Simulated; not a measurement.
# SiClF (triplet): correlated methods under varied settings

Aim: run SiClF (triplet) at one geometry under a spread of methods and options, and see what each costs and gives.

Computed with an electronic-structure code, Gaussian basis. Level: the settings change from run to run.

35 further runs of the same task are left out: 17 for a known fault of the program, 8 that didn't finish, 10 set aside as unsound or not needed.

## 1. The system

The geometry is a PBE0/def2-TZVP stationary point (not a proven minimum).

3 atoms, charge 0, spin multiplicity 3.

Atoms are counted from 1 here; the program's logs count them from 0.

Bond lengths: Cl1–Si2 2.041 Å, Si2–F3 1.602 Å. Angles: Cl1–Si2–F3 116.3°.

## 2. CASSCF(6,4)/STO-3G

Input file in.yaml:

```yaml
crystal:
  periodic: [false, false, false]
  atoms:
    - {symbol: Cl, position_ang: [0.000000, -0.165216, 1.357873]}
    - {symbol: Si, position_ang: [0.000000, 0.563381, -0.548185]}
    - {symbol: F, position_ang: [0.000000, -0.524541, -1.723546]}
basis:
  gaussian: {orbitals: STO-3G}
magnetization: {spin_polarized: false, initial_magnetization: 2}
correlation: {active_space: {window: {electrons: 6, orbitals: 4}}}
scf: {lower_state_search: off}
output: {forces: true}
```

Run with:

```sh
dft run in.yaml --threads 1 --pin off --events-out ev --progress --plain --max-ram 2393MiB
```

Log:

```text
Functional definition: HF
  name "HF"
  cite "Fock, Z. Phys. 61, 126 (1930) doi:10.1007/BF01340294"
  parent pbe
  exchange = exact_x
  correlation = 0
these checks for a lower state are left out or cut short: stability, starts, cluster_reference, orbital_swaps, neighbouring_geometries, increment
259 factors; integrals over basis functions are off by at most 1.6e-5 eV
mean field evaluation 1: about -22806.5375 eV, gradient 1.5e1 eV
mean field evaluation 2: about -22806.5825 eV, gradient 1.5e1 eV
mean field evaluation 4: about -22807.9877 eV, gradient 1.9e0 eV
mean field evaluation 8: about -22808.0293 eV, gradient 1.2e-2 eV
mean field -22808.02931854 eV, -838.1796176187 hartree, gradient 8.2e-7 eV, S^2 2.000000; 0 other end points of the search recorded, 0 dependent functions left out
reference -22808.02931854 eV, -838.1796176187 hartree; 21, 19 occupied and 2, 4 virtual orbitals, 259 factors
state -22808.06291086 eV, -838.1808521136 hartree
the calculation of the forces begins
Total energy: -22808.06291086 eV, -838.1808521136 hartree
Atom 0 at     0.000000    -0.165216     1.357873 Å, force     0.000000    -0.692854     1.373142 eV/Å
Atom 1 at     0.000000     0.563381    -0.548185 Å, force    -0.000000     1.716957    -0.561011 eV/Å
Atom 2 at     0.000000    -0.524541    -1.723546 Å, force     0.000000    -1.024103    -0.812131 eV/Å
Dipole moment:     0.000000     0.465581    -0.440440 e Å
Checks for a lower state left out: stability, starts, cluster_reference, orbital_swaps, neighbouring_geometries, increment
```

Wall time 0.3 s (1 thread of Arm Neoverse V1, shared host).

From the report: 16 determinants; active occupations 2.00, 2.00, 1.00, 1.00.

## 3. BCCD on ROHF/cc-pVDZ

Input file in.yaml:

```yaml
crystal:
  periodic: [false, false, false]
  atoms:
    - {symbol: Cl, position_ang: [0.000000, -0.165216, 1.357873]}
    - {symbol: Si, position_ang: [0.000000, 0.563381, -0.548185]}
    - {symbol: F, position_ang: [0.000000, -0.524541, -1.723546]}
basis:
  gaussian: {orbitals: cc-pVDZ}
magnetization: {spin_polarized: false, initial_magnetization: 2}
hamiltonian: {pseudopotentials: {relativity: none}}
correlation: {method: bccd, electrons: outside_noble_gas}
accuracy: high
```

The command is unchanged.

Log (excerpt; [...] marks lines left out):

```text
Functional definition: HF
  name "HF"
  cite "Fock, Z. Phys. 61, 126 (1930) doi:10.1007/BF01340294"
  parent pbe
[...]
1011 factors; integrals over basis functions are off by at most 3.5e-9 eV
[...]
mean field -23071.90258570 eV, -847.8767813274 hartree, gradient 2.9e-8 eV, S^2 2.000000; 0 other end points of the search recorded, 0 dependent functions left out
11 core orbitals not correlated: weight in the atoms' cores, before any rotation towards them, 1.000 or more for the frozen orbitals, at most 0.000 for the correlated occupied ones
reference -23071.90258570 eV, -847.8767813274 hartree; 10, 8 occupied and 29, 31 virtual orbitals, 1011 factors
second order -10.22052637 eV of doubles, -0.03055387 eV of singles
cycle   1  -10.48114853 eV  change   -2.3e-1 eV  update   7.8e-2
[...]
cycle  24  -10.74987019 eV  change   9.0e-11 eV  update   1.7e-9
Total energy: -23082.65245589 eV, -848.2718317702 hartree
```

Run time: 4.8 s. Hardware: 1 thread of Arm Neoverse V1, shared host.

From the report: correlation -10.7499 eV; largest double amplitude 0.04.

## 4. BCCD on ROHF/cc-pVDZ

Changes to in.yaml since step 3:

```diff
@@ -9,4 +9,2 @@
 magnetization: {spin_polarized: false, initial_magnetization: 2}
-hamiltonian: {pseudopotentials: {relativity: none}}
-correlation: {method: bccd, electrons: outside_noble_gas}
-accuracy: high
+correlation: {method: bccd, electrons: outside_noble_gas, diis_vectors: 12}
```

The command is unchanged.

Log (excerpt; [...] marks lines left out):

```text
Functional definition: HF
  name "HF"
  cite "Fock, Z. Phys. 61, 126 (1930) doi:10.1007/BF01340294"
  parent pbe
[...]
508 factors; integrals over basis functions are off by at most 6.9e-4 eV
[...]
mean field -23071.90236522 eV, -847.8767732246 hartree, gradient 1.7e-6 eV, S^2 2.000000; 0 other end points of the search recorded, 0 dependent functions left out
11 core orbitals not correlated: weight in the atoms' cores, before any rotation towards them, 1.000 or more for the frozen orbitals, at most 0.000 for the correlated occupied ones
reference -23071.90236522 eV, -847.8767732246 hartree; 10, 8 occupied and 29, 31 virtual orbitals, 508 factors
second order -10.22050423 eV of doubles, -0.03055393 eV of singles
cycle   1  -10.48113526 eV  change   -2.3e-1 eV  update   7.8e-2
[...]
cycle  11  -10.74985550 eV  change    9.3e-6 eV  update   2.1e-5
Total energy: -23082.65222072 eV, -848.2718231277 hartree
```

Wall time 2 s (1 thread of Arm Neoverse V1, shared host).

From the report: correlation -10.7499 eV; largest double amplitude 0.04.

## 5. BCCD(T) on UHF/cc-pVDZ

Changes to in.yaml since step 4:

```diff
@@ -8,3 +8,4 @@
   gaussian: {orbitals: cc-pVDZ}
-magnetization: {spin_polarized: false, initial_magnetization: 2}
-correlation: {method: bccd, electrons: outside_noble_gas, diis_vectors: 12}
+magnetization: {spin_polarized: true, initial_magnetization: 2}
+correlation: {method: bccd_t, electrons: outside_noble_gas}
+output: {forces: true}
```

Launched as before.

Log (excerpt; [...] marks lines left out):

```text
Functional definition: HF
  name "HF"
  cite "Fock, Z. Phys. 61, 126 (1930) doi:10.1007/BF01340294"
  parent pbe
[...]
508 factors; integrals over basis functions are off by at most 6.9e-4 eV
[...]
mean field -23071.95074943 eV, -847.8785513116 hartree, gradient 1.5e-6 eV, S^2 2.004624; 0 other end points of the search recorded, 0 dependent functions left out
11 core orbitals not correlated: weight in the atoms' cores, before any rotation towards them, 1.000 or more for the frozen orbitals, at most 0.000 for the correlated occupied ones
reference -23071.95074943 eV, -847.8785513116 hartree; 10, 8 occupied and 29, 31 virtual orbitals, 508 factors
second order -10.20950073 eV of doubles, -0.00000000 eV of singles
cycle   1  -10.43558126 eV  change   -2.3e-1 eV  update   7.8e-2
[...]
cycle  14  -10.70190668 eV  change   -8.9e-8 eV  update   1.9e-6
perturbative correction -0.24761991 eV, -0.0090998638 hartree
[...]
Total energy: -23082.90027601 eV, -848.2809389917 hartree
Atom 0 at     0.000000    -0.165216     1.357873 Å, force     0.000000    -0.300699     0.852954 eV/Å
Atom 1 at     0.000000     0.563381    -0.548185 Å, force    -0.000000     1.716273     0.720799 eV/Å
Atom 2 at     0.000000    -0.524541    -1.723546 Å, force    -0.000000    -1.415575    -1.573753 eV/Å
Dipole moment:     0.000000     0.255368     0.024282 e Å
```

It took 9.5 s on 1 thread of Arm Neoverse V1, shared host.

From the report: ⟨S²⟩ of the determinant 2.005 (pure triplet: 2.00); correlation -10.9495 eV; largest double amplitude 0.04.

## 6. BCCD on UHF/cc-pVDZ

Changes to in.yaml since step 5:

```diff
@@ -9,3 +9,2 @@
 magnetization: {spin_polarized: true, initial_magnetization: 2}
-correlation: {method: bccd_t, electrons: outside_noble_gas}
-output: {forces: true}
+correlation: {method: bccd, electrons: outside_noble_gas, diis_vectors: 12}
```

The command is unchanged.

Log (excerpt; [...] marks lines left out):

```text
Functional definition: HF
  name "HF"
  cite "Fock, Z. Phys. 61, 126 (1930) doi:10.1007/BF01340294"
  parent pbe
[...]
508 factors; integrals over basis functions are off by at most 6.9e-4 eV
[...]
mean field -23071.95074943 eV, -847.8785513116 hartree, gradient 1.5e-6 eV, S^2 2.004624; 0 other end points of the search recorded, 0 dependent functions left out
11 core orbitals not correlated: weight in the atoms' cores, before any rotation towards them, 1.000 or more for the frozen orbitals, at most 0.000 for the correlated occupied ones
reference -23071.95074943 eV, -847.8785513116 hartree; 10, 8 occupied and 29, 31 virtual orbitals, 508 factors
second order -10.20950073 eV of doubles, -0.00000000 eV of singles
cycle   1  -10.43558126 eV  change   -2.3e-1 eV  update   7.8e-2
[...]
cycle  11  -10.70190472 eV  change    8.3e-6 eV  update   1.9e-5
Total energy: -23082.65265415 eV, -848.2718390561 hartree
```

Run time: 2.5 s. Hardware: 1 thread of Arm Neoverse V1, shared host.

From the report: ⟨S²⟩ of the determinant 2.005 (pure triplet: 2.00); correlation -10.7019 eV; largest double amplitude 0.04.

## 7. CASSCF(4,5)/cc-pVDZ

Input file in.yaml:

```yaml
crystal:
  periodic: [false, false, false]
  atoms:
    - {symbol: Cl, position_ang: [0.000000, -0.165216, 1.357873]}
    - {symbol: Si, position_ang: [0.000000, 0.563381, -0.548185]}
    - {symbol: F, position_ang: [0.000000, -0.524541, -1.723546]}
basis:
  gaussian: {orbitals: cc-pVDZ}
magnetization: {spin_polarized: false, initial_magnetization: 2}
correlation: {active_space: {window: {electrons: 4, orbitals: 5}, states: [{multiplicity: 3, weights: [0.5, 1]}, {multiplicity: 5, weights: [1]}]}}
accuracy: high
```

The command is unchanged.

Log:

```text
Functional definition: HF
  name "HF"
  cite "Fock, Z. Phys. 61, 126 (1930) doi:10.1007/BF01340294"
  parent pbe
  exchange = exact_x
  correlation = 0
1011 factors; integrals over basis functions are off by at most 3.5e-9 eV
mean field evaluation 1: about -23070.0167 eV, gradient 2.4e1 eV
mean field evaluation 2: about -23070.0571 eV, gradient 2.4e1 eV
mean field evaluation 4: about -23071.8410 eV, gradient 2.2e0 eV
mean field evaluation 8: about -23071.9023 eV, gradient 2.1e-1 eV
mean field evaluation 16: about -23071.9026 eV, gradient 2.6e-8 eV
mean field -23071.90258570 eV, -847.8767813274 hartree, gradient 2.9e-8 eV, S^2 2.000000; 0 other end points of the search recorded, 0 dependent functions left out
reference -23071.90258570 eV, -847.8767813274 hartree; 21, 19 occupied and 29, 31 virtual orbitals, 1011 factors
state -23071.32218723 eV, -847.8554520768 hartree
state -23067.91136215 eV, -847.7301065671 hartree
state -23063.75370776 eV, -847.5773155865 hartree
the orbitals are reached from those of the next higher spin: the first search ends at -23066.81356821 eV, -847.6897633839 hartree
Total energy: -23066.93046541 eV, -847.6940592768 hartree
```

Wall time 12 s (1 thread of Arm Neoverse V1, shared host).

From the report: 100 determinants; active occupations (of the averaged states) 1.37, 1.20, 0.99, 0.42, 0.01.

## 8. BCCD(T)/cc-pVDZ

Changes to in.yaml since step 7:

```diff
@@ -9,3 +9,5 @@
 magnetization: {spin_polarized: false, initial_magnetization: 2}
-correlation: {active_space: {window: {electrons: 4, orbitals: 5}, states: [{multiplicity: 3, weights: [0.5, 1]}, {multiplicity: 5, weights: [1]}]}}
-accuracy: high
+hamiltonian: {xc: {name: B3LYP}}
+correlation: {method: bccd_t, electrons: outside_noble_gas}
+scf: {lower_state_search: off}
+output: {forces: true}
```

Same command.

Log (excerpt; [...] marks lines left out):

```text
Functional definition: B3LYP
  name "B3LYP"
  cite "Stephens, Devlin, Chabalowski & Frisch, J. Phys. Chem. 98, 11623 (1994) doi:10.1021/j100096a001"
  cite "Becke, Phys. Rev. A 38, 3098 (1988) doi:10.1103/PhysRevA.38.3098"
  cite "Lee, Yang & Parr, Phys. Rev. B 37, 785 (1988) doi:10.1103/PhysRevB.37.785"
  cite "Vosko, Wilk & Nusair, Can. J. Phys. 58, 1200 (1980) doi:10.1139/p80-159"
[...]
508 factors; integrals over basis functions are off by at most 6.9e-4 eV
[...]
mean field -23117.16130408 eV, -849.5400085502 hartree, gradient 4.3e-6 eV, S^2 2.000000; 0 other end points of the search recorded, 0 dependent functions left out
11 core orbitals not correlated: weight in the atoms' cores, before any rotation towards them, 1.000 or more for the frozen orbitals, at most 0.000 for the correlated occupied ones
reference -23071.29497878 eV, -847.8544521849 hartree; 10, 8 occupied and 29, 31 virtual orbitals, 508 factors
second order -10.75001787 eV of doubles, -0.40569824 eV of singles
cycle   1  -10.93891748 eV  change    2.0e-1 eV  update   9.3e-2
[...]
cycle  13  -11.24982188 eV  change    1.3e-7 eV  update   1.5e-6
perturbative correction -0.24823396 eV, -0.0091224298 hartree
[...]
Total energy: -23082.79303462 eV, -848.2769979434 hartree
Atom 0 at     0.000000    -0.165216     1.357873 Å, force    -0.000000    -0.302823     0.858963 eV/Å
Atom 1 at     0.000000     0.563381    -0.548185 Å, force    -0.000000     1.720480     0.717342 eV/Å
Atom 2 at     0.000000    -0.524541    -1.723546 Å, force     0.000000    -1.417657    -1.576306 eV/Å
Dipole moment:     0.000000     0.255492     0.024482 e Å
Checks for a lower state left out: starts, cluster_reference, orbital_swaps, neighbouring_geometries, increment
```

Wall time 11 s (1 thread of Arm Neoverse V1, shared host).

From the report: correlation -11.4981 eV; largest double amplitude 0.04.

## 9. CASCI(10,6)/6-31G

Input file in.yaml:

```yaml
crystal:
  periodic: [false, false, false]
  atoms:
    - {symbol: Cl, position_ang: [0.000000, -0.165216, 1.357873]}
    - {symbol: Si, position_ang: [0.000000, 0.563381, -0.548185]}
    - {symbol: F, position_ang: [0.000000, -0.524541, -1.723546]}
basis:
  gaussian: {orbitals: 6-31G}
magnetization: {spin_polarized: false, initial_magnetization: 2}
correlation: {active_space: {window: {electrons: 10, orbitals: 6}, fixed_orbitals: true}}
```

The command is unchanged.

Log:

```text
Functional definition: HF
  name "HF"
  cite "Fock, Z. Phys. 61, 126 (1930) doi:10.1007/BF01340294"
  parent pbe
  exchange = exact_x
  correlation = 0
355 factors; integrals over basis functions are off by at most 1.3e-4 eV
mean field evaluation 1: about -23066.3403 eV, gradient 2.3e1 eV
mean field evaluation 2: about -23066.4899 eV, gradient 2.3e1 eV
mean field evaluation 4: about -23068.2108 eV, gradient 1.9e0 eV
mean field evaluation 8: about -23068.2702 eV, gradient 1.8e-1 eV
mean field evaluation 16: about -23068.2708 eV, gradient 2.1e-6 eV
mean field -23068.27079655 eV, -847.7433155378 hartree, gradient 2.1e-6 eV, S^2 2.000000; 0 other end points of the search recorded, 0 dependent functions left out
reference -23068.27079655 eV, -847.7433155378 hartree; 21, 19 occupied and 14, 16 virtual orbitals, 355 factors
state -23068.28032859 eV, -847.7436658337 hartree
Total energy: -23068.28032859 eV, -847.7436658337 hartree
```

It took 0.27 s on 1 thread of Arm Neoverse V1, shared host.

From the report: 16 determinants; active occupations 2.00, 2.00, 2.00, 2.00, 1.00, 1.00.

## 10. BCCD(T) on ROHF/cc-pVDZ

Changes to in.yaml since step 9:

```diff
@@ -7,4 +7,6 @@
 basis:
-  gaussian: {orbitals: 6-31G}
+  gaussian: {orbitals: cc-pVDZ}
 magnetization: {spin_polarized: false, initial_magnetization: 2}
-correlation: {active_space: {window: {electrons: 10, orbitals: 6}, fixed_orbitals: true}}
+correlation: {method: bccd_t, electrons: valence, diis_vectors: 4}
+accuracy: high
+scf: {omitted_lower_state_checks: [cluster_reference]}
```

The command is unchanged.

Log (excerpt; [...] marks lines left out):

```text
Functional definition: HF
  name "HF"
  cite "Fock, Z. Phys. 61, 126 (1930) doi:10.1007/BF01340294"
  parent pbe
[...]
1011 factors; integrals over basis functions are off by at most 3.5e-9 eV
[...]
mean field -23071.90258570 eV, -847.8767813274 hartree, gradient 2.9e-8 eV, S^2 2.000000; 0 other end points of the search recorded, 0 dependent functions left out
11 core orbitals not correlated: weight in the atoms' cores, before any rotation towards them, 1.000 or more for the frozen orbitals, at most 0.000 for the correlated occupied ones
reference -23071.90258570 eV, -847.8767813274 hartree; 10, 8 occupied and 29, 31 virtual orbitals, 1011 factors
second order -10.22052637 eV of doubles, -0.03055387 eV of singles
cycle   1  -10.48114853 eV  change   -2.3e-1 eV  update   7.8e-2
[...]
cycle  28  -10.74987019 eV  change   8.7e-11 eV  update   1.3e-9
perturbative correction -0.24762990 eV, -0.0091002308 hartree
Total energy: -23082.90008579 eV, -848.2809320011 hartree
Checks for a lower state left out: cluster_reference
```

Run time: 6 s. Hardware: 1 thread of Arm Neoverse V1, shared host.

From the report: correlation -10.9975 eV; largest double amplitude 0.04.

## 11. All runs side by side

Where basis and cores are those of an earlier UCCSDT(Q)/cc-pVDZ run (-23082.9426 eV), and the state is the same kind, the miss against it is given.

| level | correlated | functions | energy (eV) | from UCCSDT(Q) (meV) | time |
| --- | --- | --- | --- | --- | --- |
| CASSCF(6,4)/STO-3G |  | 23 | -22808.0629 |  | 0.3 s |
| BCCD on ROHF/cc-pVDZ | outside noble gas | 50 | -23082.6525 |  | 4.8 s |
| BCCD on ROHF/cc-pVDZ | outside noble gas | 50 | -23082.6522 | 290.4 | 2 s |
| BCCD(T) on UHF/cc-pVDZ | outside noble gas | 50 | -23082.9003 | 42.3 | 9.5 s |
| BCCD on UHF/cc-pVDZ | outside noble gas | 50 | -23082.6527 | 289.9 | 2.5 s |
| CASSCF(4,5)/cc-pVDZ (mean of several states) |  | 50 | -23066.9305 |  | 12 s |
| BCCD(T)/cc-pVDZ (on B3LYP orbitals) | outside noble gas | 50 | -23082.7930 | 149.5 | 11 s |
| CASCI(10,6)/6-31G |  | 35 | -23068.2803 |  | 0.27 s |
| BCCD(T) on ROHF/cc-pVDZ | valence | 50 | -23082.9001 | 42.5 | 6 s |

## 12. Outcome

| quantity | value |
| --- | --- |
| runs | 9 |
| quickest | CASCI(10,6)/6-31G, 0.27 s |
| slowest | CASSCF(4,5)/cc-pVDZ (mean of several states), 12 s |

Total energies in different bases, with other cores or another treatment of relativity can't be set against each other. CASSCF(4,5)/cc-pVDZ (mean of several states) took 44 times as long as CASCI(10,6)/6-31G; the jobs differ in more than the method. Among the correlated runs with a miss given, it spans +42 to +290 meV. Cores frozen from Kohn-Sham orbitals shift the total energy.
